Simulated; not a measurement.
# SiNH₃ (triplet): the correlation ladder at distance N1–H4 along a hydrogen transfer = 1.065 Å, cc-pVDZ

Aim: climb from Hartree-Fock through coupled cluster and multireference methods for SiNH₃ (triplet) at one geometry and basis, and see what each rung misses.

The runs use an electronic-structure code, Gaussian basis; cc-pVDZ, core rule «outside noble gas», up to 6 orbitals frozen.

The runs, in order: UHF; CCSD(T) on ROHF; CCSD(T) on UHF; BCCD(T) on ROHF; CISD; CCSDT(Q) on ROHF; CCSDT(Q) on UHF; CASSCF and MRCISD+Q, 4 electrons in 4 orbitals; CASSCF and NEVPT2, 4 electrons in 4 orbitals.

8 further runs of the same task are left out: 2 for a mislabelled method, 3 that didn't finish, 3 set aside as unsound or not needed.

**1. What is computed**

The geometry derives from fragments relaxed apart (PBE0/def2-TZVP) and kept rigid, so it is no stationary point. A hydrogen atom is moved between rigid fragments.

5 atoms, charge 0, spin multiplicity 3.

Atoms are counted from 1 here; the program's logs count them from 0.

Bond lengths: N1–H2 1.012 Å, N1–H3 1.012 Å, N1–H4 1.065 Å. Angles: H2–N1–H3 107.1°, H2–N1–H4 107.1°, H3–N1–H4 107.1°.

In the tables R marks a restricted open-shell determinant and U an unrestricted one; 'pair' is the active space of 4 electrons in 4 orbitals; energies count from the table's Hartree-Fock row.

**2. UHF**

File in.yaml:

```yaml
crystal:
  periodic: [false, false, false]
  atoms:
    - {symbol: N, position_ang: [-1.766631, -0.012635, -0.019666]}
    - {symbol: H, position_ang: [-2.063911, 0.955198, -0.019665]}
    - {symbol: H, position_ang: [-2.063910, -0.414934, 0.860594]}
    - {symbol: H, position_ang: [-0.701631, -0.012635, -0.019666]}
    - {symbol: Si, position_ang: [1.054369, -0.012634, -0.019666]}
basis:
  gaussian: {orbitals: cc-pVDZ}
magnetization: {spin_polarized: true, initial_magnetization: 2}
hamiltonian: {xc: hf}
output: {orbitals: {seedname: orbitals}}
```

On the command line:

```bash
dft run in.yaml --threads 1 --pin off --events-out ev --progress --plain --max-ram 2393MiB
```

The program printed:

```text
Functional definition: HF
  name "HF"
  cite "Fock, Z. Phys. 61, 126 (1930) doi:10.1007/BF01340294"
  parent pbe
  exchange = exact_x
  correlation = 0
450 factors; integrals over basis functions are off by at most 1.2e-3 eV
mean field evaluation 1: about -9385.2691 eV, gradient 2.2e1 eV
mean field evaluation 2: about -9385.2697 eV, gradient 2.2e1 eV
mean field evaluation 4: about -9387.7964 eV, gradient 2.0e0 eV
mean field evaluation 8: about -9387.8563 eV, gradient 7.8e-2 eV
mean field evaluation 16: about -9388.0909 eV, gradient 4.5e0 eV
mean field evaluation 32: about -9388.3386 eV, gradient 6.5e-1 eV
mean field evaluation 64: about -9387.7958 eV, gradient 4.5e-1 eV
mean field evaluation 96: about -9387.8079 eV, gradient 5.5e-1 eV
mean field evaluation 128: about -9387.8561 eV, gradient 9.3e-5 eV
mean field -9388.34432468 eV, -345.0152902836 hartree, gradient 3.1e-5 eV, S^2 2.017691; 6 other end points of the search recorded, 0 dependent functions left out
reference -9388.34432468 eV, -345.0152902836 hartree; 13, 11 occupied and 34, 36 virtual orbitals, 450 factors
Total energy: -9388.34432468 eV, -345.0152902836 hartree
```

It took 1.3 s on 1 thread of Arm Neoverse V1, shared host.

From the report: ⟨S²⟩ of the determinant 2.018 (pure triplet: 2.00).

**3. CCSD(T) on ROHF**

Changes to in.yaml since step 2:

```diff
@@ -10,4 +10,3 @@
   gaussian: {orbitals: cc-pVDZ}
-magnetization: {spin_polarized: true, initial_magnetization: 2}
-hamiltonian: {xc: hf}
-output: {orbitals: {seedname: orbitals}}
+magnetization: {spin_polarized: false, initial_magnetization: 2}
+correlation: {method: ccsd_t, electrons: outside_noble_gas}
```

Same command.

The program printed, cut to the lines that bear on the results:

```text
Functional definition: HF
  name "HF"
  cite "Fock, Z. Phys. 61, 126 (1930) doi:10.1007/BF01340294"
  parent pbe
[...]
450 factors; integrals over basis functions are off by at most 1.2e-3 eV
[...]
mean field -9388.22710735 eV, -345.0109826261 hartree, gradient 2.2e-6 eV, S^2 2.000000; 13 other end points of the search recorded, 0 dependent functions left out
[...]
determinant -9388.22710735 eV, -345.0109826261 hartree, with singles and doubles -9395.84183051 eV, -345.2908185410 hartree
determinant -9387.72012516 eV, -344.9923513744 hartree, with singles and doubles -9395.41152654 eV, -345.2750051616 hartree
determinant -9387.64999317 eV, -344.9897740712 hartree, with singles and doubles -9395.33084814 eV, -345.2720402853 hartree
determinant -9388.22710735 eV, -345.0109826261 hartree, with singles and doubles -9395.84205901 eV, -345.2908269382 hartree
determinant -9387.72012516 eV, -344.9923513744 hartree, with singles and doubles -9395.41058729 eV, -345.2749706448 hartree
determinant -9387.64999317 eV, -344.9897740712 hartree, with singles and doubles -9395.33039509 eV, -345.2720236358 hartree
6 core orbitals not correlated: weight in the atoms' cores, before any rotation towards them, 1.000 or more for the frozen orbitals, at most 0.000 for the correlated occupied ones
reference -9388.22710735 eV, -345.0109826261 hartree; 7, 5 occupied and 34, 36 virtual orbitals, 450 factors
second order -6.64031410 eV of doubles, -0.06798142 eV of singles
cycle   1  -7.61494501 eV  change    6.7e-6 eV  update   4.2e-6
perturbative correction -0.18424727 eV, -0.0067709622 hartree
Total energy: -9396.02629963 eV, -345.2975976559 hartree
```

Run time: 7.5 s. Hardware: 1 thread of Arm Neoverse V1, shared host.

From the report: correlation -7.7992 eV; T1 0.019; largest double amplitude 0.08.

**4. CCSD(T) on UHF**

Changes to in.yaml since step 3:

```diff
@@ -10,3 +10,3 @@
   gaussian: {orbitals: cc-pVDZ}
-magnetization: {spin_polarized: false, initial_magnetization: 2}
+magnetization: {spin_polarized: true, initial_magnetization: 2}
 correlation: {method: ccsd_t, electrons: outside_noble_gas}
```

Same command.

The program printed, cut to the lines that bear on the results:

```text
Functional definition: HF
  name "HF"
  cite "Fock, Z. Phys. 61, 126 (1930) doi:10.1007/BF01340294"
  parent pbe
[...]
450 factors; integrals over basis functions are off by at most 1.2e-3 eV
[...]
mean field -9388.34432468 eV, -345.0152902836 hartree, gradient 3.0e-6 eV, S^2 2.017690; 13 other end points of the search recorded, 0 dependent functions left out
determinant -9388.34432468 eV, -345.0152902836 hartree, with singles and doubles -9395.84498466 eV, -345.2909344538 hartree
determinant -9387.85613790 eV, -344.9973497506 hartree, with singles and doubles -9395.41647464 eV, -345.2751870011 hartree
determinant -9387.78779450 eV, -344.9948381769 hartree, with singles and doubles -9395.33557219 eV, -345.2722138906 hartree
determinant -9388.34432468 eV, -345.0152902836 hartree, with singles and doubles -9395.84531231 eV, -345.2909464949 hartree
determinant -9387.85613790 eV, -344.9973497506 hartree, with singles and doubles -9395.41540372 eV, -345.2751476453 hartree
determinant -9387.78779450 eV, -344.9948381769 hartree, with singles and doubles -9395.33528525 eV, -345.2722033458 hartree
6 core orbitals not correlated: weight in the atoms' cores, before any rotation towards them, 1.000 or more for the frozen orbitals, at most 0.000 for the correlated occupied ones
reference -9388.34432468 eV, -345.0152902836 hartree; 7, 5 occupied and 34, 36 virtual orbitals, 450 factors
second order -6.59482341 eV of doubles, -0.00000000 eV of singles
cycle   1  -7.50098127 eV  change    6.4e-6 eV  update   4.4e-6
perturbative correction -0.18170890 eV, -0.0066776788 hartree
Total energy: -9396.02701484 eV, -345.2976239397 hartree
```

Wall time 8 s (1 thread of Arm Neoverse V1, shared host).

From the report: ⟨S²⟩ of the determinant 2.018 (pure triplet: 2.00); correlation -7.6827 eV; T1 0.015; largest double amplitude 0.07.

**5. BCCD(T) on ROHF**

Changes to in.yaml since step 4:

```diff
@@ -10,3 +10,3 @@
   gaussian: {orbitals: cc-pVDZ}
-magnetization: {spin_polarized: true, initial_magnetization: 2}
-correlation: {method: ccsd_t, electrons: outside_noble_gas}
+magnetization: {spin_polarized: false, initial_magnetization: 2}
+correlation: {method: bccd_t, electrons: outside_noble_gas}
```

The command is unchanged.

The program printed, cut to the lines that bear on the results:

```text
Functional definition: HF
  name "HF"
  cite "Fock, Z. Phys. 61, 126 (1930) doi:10.1007/BF01340294"
  parent pbe
[...]
450 factors; integrals over basis functions are off by at most 1.2e-3 eV
[...]
mean field -9388.22710735 eV, -345.0109826261 hartree, gradient 2.2e-6 eV, S^2 2.000000; 13 other end points of the search recorded, 0 dependent functions left out
[...]
determinant -9388.22710735 eV, -345.0109826261 hartree, with singles and doubles -9395.84183051 eV, -345.2908185410 hartree
determinant -9387.72012516 eV, -344.9923513744 hartree, with singles and doubles -9395.41152654 eV, -345.2750051616 hartree
determinant -9387.64999317 eV, -344.9897740712 hartree, with singles and doubles -9395.33084814 eV, -345.2720402853 hartree
determinant -9388.22710735 eV, -345.0109826261 hartree, with singles and doubles -9395.84205901 eV, -345.2908269382 hartree
determinant -9387.72012516 eV, -344.9923513744 hartree, with singles and doubles -9395.41058729 eV, -345.2749706448 hartree
determinant -9387.64999317 eV, -344.9897740712 hartree, with singles and doubles -9395.33039509 eV, -345.2720236358 hartree
6 core orbitals not correlated: weight in the atoms' cores, before any rotation towards them, 1.000 or more for the frozen orbitals, at most 0.000 for the correlated occupied ones
reference -9388.22710735 eV, -345.0109826261 hartree; 7, 5 occupied and 34, 36 virtual orbitals, 450 factors
second order -6.64031410 eV of doubles, -0.06798142 eV of singles
cycle   1  -7.61029383 eV  change    4.7e-3 eV  update   3.4e-3
[...]
cycle  12  -7.60864630 eV  change    2.5e-6 eV  update   9.7e-6
perturbative correction -0.19128479 eV, -0.0070295864 hartree
Total energy: -9396.02703844 eV, -345.2976248067 hartree
```

Run time: 8.5 s. Hardware: 1 thread of Arm Neoverse V1, shared host.

From the report: correlation -7.7999 eV; largest double amplitude 0.07.

**6. CISD**

Changes to in.yaml since step 5:

```diff
@@ -11,2 +11,2 @@
 magnetization: {spin_polarized: false, initial_magnetization: 2}
-correlation: {method: bccd_t, electrons: outside_noble_gas}
+correlation: {active_space: {ras: {orbitals: [5, 2, 34], electrons: 12, max_holes: 2, max_particles: 2}, fixed_orbitals: true}}
```

Same command.

The program printed:

```text
Functional definition: HF
  name "HF"
  cite "Fock, Z. Phys. 61, 126 (1930) doi:10.1007/BF01340294"
  parent pbe
  exchange = exact_x
  correlation = 0
450 factors; integrals over basis functions are off by at most 1.2e-3 eV
mean field evaluation 1: about -9385.2500 eV, gradient 2.9e1 eV
mean field evaluation 2: about -9385.2506 eV, gradient 2.9e1 eV
mean field evaluation 4: about -9387.6827 eV, gradient 2.3e0 eV
mean field evaluation 8: about -9387.7243 eV, gradient 1.2e-1 eV
mean field evaluation 16: about -9388.2268 eV, gradient 5.1e-2 eV
mean field evaluation 32: about -9387.6500 eV, gradient 1.1e-6 eV
mean field evaluation 64: about -9388.2248 eV, gradient 2.9e-1 eV
mean field -9388.22710735 eV, -345.0109826261 hartree, gradient 2.2e-6 eV, S^2 2.000000; 11 other end points of the search recorded, 0 dependent functions left out
reference -9388.22710735 eV, -345.0109826261 hartree; 13, 11 occupied and 34, 36 virtual orbitals, 450 factors
state -9395.20724825 eV, -345.2674980731 hartree
Total energy: -9395.20724825 eV, -345.2674980731 hartree
```

Wall time 4.7 s (1 thread of Arm Neoverse V1, shared host).

From the report: 127,368 determinants.

(Continued in part 2 of 2.)
